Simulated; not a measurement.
Question: P (black phosphorus, space group No. 64) is relaxed with the unnamed program at the LDA level (PAW). What lattice parameters of the conventional cell result?

Answer: a = 3.312 Å, b = 10.172 Å, c = 4.119 Å.

Question: Give the free coordinates with the occupied sites.

Answer: In one choice of origin and axes:

```
atom  site  symmetry       x       y       z
----  ----  --------  ------  ------  ------
P       8f       m..  0.0000  0.3935  0.4293
```

Question: Is it a metal or does it have a gap at this level?

Answer: No gap at this level.

Measured, for comparison: gap (eV) 0.35 [temperature not stated; as given in arXiv:1807.05623] against 0.00. The calculation is for a static lattice.

Space group Cmce (black phosphorus). The LDA relaxation kept the symmetry of its start. A crystal of weakly bound layers computed without a dispersion correction: the cell and the soft elastic constants depend strongly on that.

Potentials: the earlier of the program's two PAW sets. The files were generated under PBE; for other functionals the program regenerates the frozen cores, and for LDA and PBEsol the local potential too.
